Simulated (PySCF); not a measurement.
CHO (SMILES [CH-]=O), charge -1, singlet, at the geometry of the source list (in this run its highest filled SCF level lies above zero, so its values depend strongly on the basis, on diffuse functions most of all), with bond 1-2 at 1.6 times its length; PySCF with SVWN5/6-311G**.

PySCF was given this input:
```python
from pyscf import gto, scf, dft

mol = gto.M(
    atom='''
O     0.00000000    0.31146300    1.74132900
C     0.00000000    0.31146300   -0.21085500
H     0.00000000   -0.62292700   -0.79840500
''',
    basis='6-311g**',
    charge=-1,
    verbose=4,
)

mf = dft.RKS(mol)
mf.xc = 'lda,vwn'
mf.kernel()
```

It wrote (shortened):

```
PySCF version 2.14.0

[INPUT] verbose = 4
[INPUT] num. atoms = 3
[INPUT] num. electrons = 16
[INPUT] charge = -1
[INPUT] spin (= nelec alpha-beta = 2S) = 0
[INPUT] symmetry False subgroup None
[INPUT] Mole.unit = angstrom
[INPUT] Symbol           X                Y                Z      unit          X                Y                Z       unit  Magmom
[INPUT]  1 O      0.000000000000   0.311463000000   1.741329000000 AA    0.000000000000   0.588579767935   3.290634902763 Bohr   0.0
[INPUT]  2 C      0.000000000000   0.311463000000  -0.210855000000 AA    0.000000000000   0.588579767935  -0.398458201995 Bohr   0.0
[INPUT]  3 H      0.000000000000  -0.622927000000  -0.798405000000 AA    0.000000000000  -1.177161425597  -1.508766786483 Bohr   0.0

nuclear repulsion = 17.452260400296
number of shells = 20
number of NR pGTOs = 70
number of NR cGTOs = 42
basis = 6-311g**
ecp = {}

******** <class 'pyscf.dft.rks.RKS'> ********
method = RKS
initial guess = minao
damping factor = 0
level_shift factor = 0
DIIS = <class 'pyscf.scf.diis.CDIIS'>
diis_start_cycle = 1
diis_space = 8
diis_damp = 0
SCF conv_tol = 1e-09
SCF conv_tol_grad = None
SCF max_cycles = 50
direct_scf = True
direct_scf_tol = 1e-13
XC library pyscf.dft.libxc version 7.1.2
    S. Lehtola, C. Steigemann, M. J. T. Oliveira, and M. A. L. Marques,  SoftwareX 7, 1–5 (2018)
XC functionals = lda,vwn
    P. A. M. Dirac,  Math. Proc. Cambridge Philos. Soc. 26, 376 (1930)
    F. Bloch,  Z. Phys. 57, 545 (1929)
    S. H. Vosko, L. Wilk, and M. Nusair,  Can. J. Phys. 58, 1200 (1980)
radial grids:
    Treutler-Ahlrichs [JCP 102, 346 (1995); DOI:10.1063/1.469408] (M4) radial grids

becke partition: Becke, JCP 88, 2547 (1988); DOI:10.1063/1.454033
pruning grids: <function nwchem_prune>
grids dens level: 3
symmetrized grids: False
atomic radii adjust function: <function treutler_atomic_radii_adjust>
small_rho_cutoff = 0
Set gradient conv threshold to 3.16228e-05
Initial guess from minao.
tot grids = 38008
init E= -112.544831659729
  HOMO = -0.240320625058501  LUMO = -0.166782402730252  gap/eV = 2.00108
cycle= 1 E= -112.298988985151  delta_E= 0.246  |g|= 1.37  |ddm|= 1.24
  HOMO = 0.1647228818372  LUMO = 0.404727102981091  gap/eV = 6.53085
cycle= 2 E= -104.689936285498  delta_E= 7.61  |g|= 3.49  |ddm|= 10.1
  HOMO = 0.123986666095849  LUMO = 0.162562982893295  gap/eV = 1.04972
cycle= 3 E= -112.578510154111  delta_E= -7.89  |g|= 0.757  |ddm|= 9.88
  HOMO = 0.0210586899597088  LUMO = 0.0317787416434042  gap/eV = 0.29171
cycle= 4 E= -112.61557567118  delta_E= -0.0371  |g|= 0.834  |ddm|= 1.17
  HOMO = 0.109430894542532  LUMO = 0.113124588652256  gap/eV = 0.10051
cycle= 5 E= -111.966559709147  delta_E= 0.649  |g|= 1.52  |ddm|=  1.7
  HOMO = 0.110906621587076  LUMO = 0.11278980548857  gap/eV = 0.05124
cycle= 6 E= -112.540876056968  delta_E= -0.574  |g|= 1.01  |ddm|= 1.76
  HOMO = 0.10522342912502  LUMO = 0.108623568960943  gap/eV = 0.09252
cycle= 7 E= -112.579384451075  delta_E= -0.0385  |g|= 0.942  |ddm|= 0.093
  HOMO = 0.109713541522951  LUMO = 0.112249127756831  gap/eV = 0.06900
cycle= 8 E= -112.504127079058  delta_E= 0.0753  |g|= 1.08  |ddm|= 0.102
  HOMO = 0.106506724184997  LUMO = 0.109254605955156  gap/eV = 0.07477
cycle= 9 E= -112.585097126626  delta_E= -0.081  |g|= 0.923  |ddm|= 0.107
  HOMO = 0.0955035651124701  LUMO = 0.104767328517116  gap/eV = 0.25208
cycle= 10 E= -112.770431141555  delta_E= -0.185  |g|=  0.3  |ddm|= 0.312
  HOMO = 0.095329046188599  LUMO = 0.106576944116537  gap/eV = 0.30607
cycle= 11 E= -112.791681958937  delta_E= -0.0213  |g|= 0.0491  |ddm|= 0.136
  HOMO = 0.0942904571244365  LUMO = 0.106911068812633  gap/eV = 0.34342
cycle= 12 E= -112.792017747926  delta_E= -0.000336  |g|= 0.0288  |ddm|= 0.0391
  HOMO = 0.0943680931967889  LUMO = 0.106633756503649  gap/eV = 0.33377
cycle= 13 E= -112.792213989145  delta_E= -0.000196  |g|= 0.00567  |ddm|= 0.0181
  HOMO = 0.0942763641709786  LUMO = 0.106632607449908  gap/eV = 0.33623
cycle= 14 E= -112.792221992357  delta_E= -8e-06  |g|= 0.00028  |ddm|= 0.00295
  HOMO = 0.0942827587678607  LUMO = 0.106642493803976  gap/eV = 0.33633
cycle= 15 E= -112.792222010921  delta_E= -1.86e-08  |g|= 9.56e-05  |ddm|= 0.000234
  HOMO = 0.0942844910915272  LUMO = 0.10664294029561  gap/eV = 0.33629
cycle= 16 E= -112.792222013337  delta_E= -2.42e-09  |g|= 1.13e-05  |ddm|= 5.62e-05
  HOMO = 0.0942843529729859  LUMO = 0.106642478853682  gap/eV = 0.33628
cycle= 17 E= -112.792222013359  delta_E= -2.21e-11  |g|= 4.08e-06  |ddm|= 2.41e-05
  HOMO = 0.0942839634697748  LUMO = 0.106642547570095  gap/eV = 0.33629
Extra cycle  E= -112.792222013078  delta_E= 2.81e-10  |g|= 2.71e-05  |ddm|= 8.09e-05
converged SCF energy = -112.792222013078
```
